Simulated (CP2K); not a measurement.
# NCO (SMILES [N]=C=O): U-revPBE-D3(BJ)/TZV2P-MOLOPT-PBE-GTH (core potential)

Aim: the vertical doublet–quartet gap of NCO at U-revPBE-D3(BJ)/TZV2P-MOLOPT-PBE-GTH (core potential), from 2 runs. 

Program for the calculation: CP2K 2026.2.

5 further runs of the same task are left out: 3 that didn't finish, 2 set aside as unsound or not needed.

**Experimental background.**

NIST CCCBDB quotes, for the gas: dipole moment 0.64 D.

How close the calculation comes is told below.

### Step 1. The system as given

The species is NCO (3 atoms), meant as a doublet with charge 0. SMILES: `[N]=C=O`. Geometry: relaxed at PBE0-D4/def2-TZVP.

Bond lengths: N1–C2 1.222 Å, C2–O3 1.171 Å. Angles: N1–C2–O3 180.0°.

### Step 2. A single-point energy at U-revPBE-D3(BJ)/TZV2P-MOLOPT-PBE-GTH (core potential)

Contents of calc.inp:

```
&GLOBAL
  PROJECT_NAME calc
  RUN_TYPE ENERGY
  PRINT_LEVEL MEDIUM
&END GLOBAL

&FORCE_EVAL
  METHOD QUICKSTEP
  &DFT
    BASIS_SET_FILE_NAME BASIS_MOLOPT_UZH
    POTENTIAL_FILE_NAME POTENTIAL_UZH
    MULTIPLICITY 2
    UKS T
    &QS
      METHOD GPW
      EPS_DEFAULT 1.0E-10
    &END QS
    &MGRID
      CUTOFF 400
      REL_CUTOFF 50
      NGRIDS 4
    &END MGRID
    &POISSON
      PERIODIC NONE
      POISSON_SOLVER MULTIPOLE
    &END POISSON
    &SCF
      SCF_GUESS ATOMIC
      EPS_SCF 1.0E-06
      MAX_SCF 40
      &OT
        MINIMIZER DIIS
        PRECONDITIONER FULL_ALL
      &END OT
      &OUTER_SCF
        EPS_SCF 1.0E-06
        MAX_SCF 8
      &END OUTER_SCF
    &END SCF
    &XC
      &XC_FUNCTIONAL
        &PBE
          PARAMETRIZATION REVPBE
        &END PBE
      &END XC_FUNCTIONAL
      &VDW_POTENTIAL
        POTENTIAL_TYPE PAIR_POTENTIAL
        &PAIR_POTENTIAL
          TYPE DFTD3(BJ)
          PARAMETER_FILE_NAME dftd3.dat
          REFERENCE_FUNCTIONAL revPBE
          R_CUTOFF 15
        &END PAIR_POTENTIAL
      &END VDW_POTENTIAL
    &END XC
    &PRINT
      &MOMENTS
        PERIODIC F
        REFERENCE COM
        MAX_MOMENT 1
      &END MOMENTS
      &MO_CUBES
        NLUMO 1
        NHOMO -1
        WRITE_CUBE F
      &END MO_CUBES
      &HIRSHFELD OFF
      &END HIRSHFELD
    &END PRINT
  &END DFT
  &SUBSYS
    &CELL
      ABC 8.9 7.8 8.2
      PERIODIC NONE
    &END CELL
    &COORD
      N      0.968200     0.423100     0.579200
      C     -0.013800    -0.006000    -0.008300
      O     -0.954400    -0.417100    -0.571000
    &END COORD
    &TOPOLOGY
      &CENTER_COORDINATES
      &END CENTER_COORDINATES
    &END TOPOLOGY
    &KIND N
      BASIS_SET TZV2P-MOLOPT-PBE-GTH-q5
      POTENTIAL GTH-PBE-q5
    &END KIND
    &KIND C
      BASIS_SET TZV2P-MOLOPT-PBE-GTH-q4
      POTENTIAL GTH-PBE-q4
    &END KIND
    &KIND O
      BASIS_SET TZV2P-MOLOPT-PBE-GTH-q6
      POTENTIAL GTH-PBE-q6
    &END KIND
  &END SUBSYS
&END FORCE_EVAL
```

Command:

```console
OMP_NUM_THREADS=1 cp2k.psmp calc.inp > calc.out
```

The program printed, shortened:

```text
CP2K| version string:                                       CP2K version 2026.2
[...]
 GLOBAL| Method name                                                        CP2K
[...]
 GLOBAL| Run type                                                         ENERGY
[...]
 DFT| Spin unrestricted (spin-polarized) Kohn-Sham calculation               UKS
 DFT| Multiplicity                                                             2
[...]
 DFT| Charge                                                                   0
[...]
 FUNCTIONAL| PBE:
[...]
 QS| Method:                                                                 GPW
[...]
 QS| Density cutoff [a.u.]:                                                200.0
[...]
 QS| Relative density cutoff [a.u.]:                                        25.0
[...]
                             - Atoms:                                          3
[...]
                             - Spherical basis functions:                     87
[...]
 Number of electrons:                                                          8
[...]
     1 OT DIIS     0.15E+00    1.0     0.12236451       -29.9758830585 -3.00E+01
[...]
    28 OT DIIS     0.15E+00    1.1     0.00000090       -31.6127001237 -4.20E-10
  *** SCF run converged in    28 steps ***
[...]
  Overlap energy of the core charge distribution:               0.00000276110655
  Self energy of the core charge distribution:                -79.72089578849889
  Core Hamiltonian energy:                                     23.09862376699775
  Hartree energy:                                              32.68884217480213
  Exchange-correlation energy:                                 -7.67626207213925
  Dispersion energy:                                           -0.00301096593886
  Total energy:                                               -31.61270012367056
[...]
                     Mulliken Population Analysis
 #  Atom  Element  Kind  Atomic population (alpha,beta) Net charge  Spin moment
       1     N        1         3.054879     2.337260    -0.392139     0.717619
       2     C        2         1.574145     1.627270     0.798584    -0.053125
       3     O        3         3.370976     3.035469    -0.406445     0.335506
 # Total charge and spin        8.000000     7.000000    -0.000000     1.000000
[...]
  Dipole moment [Debye]
    X= -0.6503652E+00 Y= -0.2867206E+00 Z= -0.3910282E+00  Total=      0.8112254
[...]
 WARNING : did not converge in ot_eigensolver
 number of iterations          299  exceeded maximum
 current gradient / target gradient   2.2080455958506949E-005  /    1.0000000000000001E-005
[...]
 HOMO - LUMO gap [eV] :    0.695725
 ENERGY| Total FORCE_EVAL ( QS ) energy [hartree]            -31.612700123670564
[...]
```

Wall time 34 s (1 thread of Arm Neoverse V1, shared host); peak memory 0.62 GiB.

### Step 3. The quartet at the same level

Contents of gas.inp:

```
&FORCE_EVAL
    METHOD QS
    &DFT
        BASIS_SET_FILE_NAME BASIS_MOLOPT_UZH
        POTENTIAL_FILE_NAME POTENTIAL_UZH
        CHARGE 0
        MULTIPLICITY 4
        UKS T
        ! Quickstep
        &QS
            METHOD GPW
            EPS_DEFAULT 1.0E-10
        &END
        &MGRID
            CUTOFF 400
            REL_CUTOFF 50
            NGRIDS 4
        &END
        ! no periodic images
        &POISSON
            PERIODIC NONE
            POISSON_SOLVER MULTIPOLE
        &END
        ! SCF settings
        &SCF
            SCF_GUESS ATOMIC
            EPS_SCF 1.0E-06
            MAX_SCF 40
            &OT ON
                MINIMIZER DIIS
                PRECONDITIONER FULL_ALL
            &END
            &OUTER_SCF
                EPS_SCF 1.0E-06
                MAX_SCF 8
            &END
        &END
        &XC
            &XC_FUNCTIONAL
                &PBE
                    PARAMETRIZATION REVPBE
                &END
            &END
            &VDW_POTENTIAL
                POTENTIAL_TYPE PAIR_POTENTIAL
                &PAIR_POTENTIAL
                    TYPE DFTD3(BJ)
                    PARAMETER_FILE_NAME dftd3.dat
                    REFERENCE_FUNCTIONAL revPBE
                    R_CUTOFF 15
                &END
            &END
        &END
        &PRINT
            &MOMENTS
                PERIODIC F
                REFERENCE COM
                MAX_MOMENT 1
            &END
            &MO_CUBES
                NLUMO 3
                NHOMO -1
                WRITE_CUBE F
            &END
            &HIRSHFELD OFF
            &END
        &END
    &END
    &SUBSYS
        &CELL
            ABC [angstrom] 8.9 7.8 8.2
            PERIODIC NONE
        &END
        &COORD
            N      0.968200     0.423100     0.579200
            C     -0.013800    -0.006000    -0.008300
            O     -0.954400    -0.417100    -0.571000
        &END
        &TOPOLOGY
            &CENTER_COORDINATES
            &END
        &END
        &KIND N
            BASIS_SET TZV2P-MOLOPT-PBE-GTH-q5
            POTENTIAL GTH-PBE-q5
        &END
        &KIND C
            BASIS_SET TZV2P-MOLOPT-PBE-GTH-q4
            POTENTIAL GTH-PBE-q4
        &END
        &KIND O
            BASIS_SET TZV2P-MOLOPT-PBE-GTH-q6
            POTENTIAL GTH-PBE-q6
        &END
    &END
&END

&GLOBAL
    PROJECT gas
    RUN_TYPE ENERGY
    PRINT_LEVEL MEDIUM
&END
```

Command:

```console
OMP_NUM_THREADS=1 cp2k.psmp -i gas.inp -o gas.out
```

The program printed, shortened:

```text
CP2K| version string:                                       CP2K version 2026.2
[...]
 GLOBAL| Method name                                                        CP2K
[...]
 GLOBAL| Run type                                                         ENERGY
[...]
 DFT| Spin unrestricted (spin-polarized) Kohn-Sham calculation               UKS
 DFT| Multiplicity                                                             4
[...]
 DFT| Charge                                                                   0
[...]
 FUNCTIONAL| PBE:
[...]
 QS| Method:                                                                 GPW
[...]
 QS| Density cutoff [a.u.]:                                                200.0
[...]
 QS| Relative density cutoff [a.u.]:                                        25.0
[...]
                             - Atoms:                                          3
[...]
                             - Spherical basis functions:                     87
[...]
 Number of electrons:                                                          9
[...]
     1 OT DIIS     0.15E+00    1.0     0.08525219       -30.1512087274 -3.02E+01
[...]
    28 OT DIIS     0.15E+00    1.1     0.00000091       -31.3767659321 -6.16E-10
  *** SCF run converged in    28 steps ***
[...]
  Overlap energy of the core charge distribution:               0.00000276110655
  Self energy of the core charge distribution:                -79.72089578849889
  Core Hamiltonian energy:                                     23.56647348873427
  Hartree energy:                                              32.52403330965439
  Exchange-correlation energy:                                 -7.74336873715809
  Dispersion energy:                                           -0.00301096593886
  Total energy:                                               -31.37676593210061
[...]
                     Mulliken Population Analysis
 #  Atom  Element  Kind  Atomic population (alpha,beta) Net charge  Spin moment
       1     N        1         3.468512     1.818132    -0.286643     1.650380
       2     C        2         1.967918     1.361408     0.670674     0.606510
       3     O        3         3.563570     2.820461    -0.384031     0.743109
 # Total charge and spin        9.000000     6.000000     0.000000     3.000000
[...]
 HOMO - LUMO gap [eV] :    3.013521
 ENERGY| Total FORCE_EVAL ( QS ) energy [hartree]            -31.376765932100614
[...]
```

Run time: 35 s. Hardware: 1 thread of Arm Neoverse V1, shared host; peak memory 0.62 GiB.

### Step 4. Summary of results

At U-revPBE-D3(BJ)/TZV2P-MOLOPT-PBE-GTH (core potential):

```
                                        quantity         value
                           doublet: total energy  -31.61270 Eh
                          doublet: dipole moment        0.81 D
     doublet: HOMO energy (highest over α and β)      -7.57 eV
      doublet: LUMO energy (lowest over α and β)      -6.87 eV
                      doublet: dispersion energy  -7.91 kJ/mol
                                   doublet: ⟨S²⟩         0.758
                           quartet: total energy  -31.37677 Eh
                          quartet: dipole moment        0.23 D
     quartet: HOMO energy (highest over α and β)      -0.97 eV
                      quartet: dispersion energy  -7.91 kJ/mol
                                   quartet: ⟨S²⟩         3.764
vertical energy of the quartet above the doublet      6.420 eV
```

In words: At this shape the quartet lies 6.42 eV (619 kJ/mol) above the doublet. Experiment gives 0.64 D for the dipole moment (NIST CCCBDB), so the computed value is 0.17 D (27 %) too high.
